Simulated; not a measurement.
According to PBEsol (plane waves, PAW), Ge in the diamond structure (Fd-3m) relaxes to a = 5.676 Å. Ge has 4 nearest neighbours from 2.46 Å (tetrahedral).

Electronic character: no gap, with almost no states at the Fermi level (zero-gap or semimetallic).

Measured, for comparison: gap (eV) 0.79 [static lattice; as given in Anna Miglio, Véronique Brousseau-Couture, Emile Godbout et al., npj Computational Materials (2020), arXiv:2011.12765] against 0.00 (no spin–orbit coupling); a (Å) 5.644 [static lattice; 0 K; as given in Daniel Mejia-Rodriguez, S. B. Trickey, Physical review. B. (2018), arXiv:1807.09216] against 5.676. The calculation is for a static lattice.

The PBEsol relaxation kept the symmetry of its start. Scalar-relativistic: spin–orbit coupling is off unless named, which matters more the heavier the elements.

Potentials: the earlier of the program's two PAW sets. The files were generated under PBE; for other functionals the program regenerates the frozen cores, and for LDA and PBEsol the local potential too.
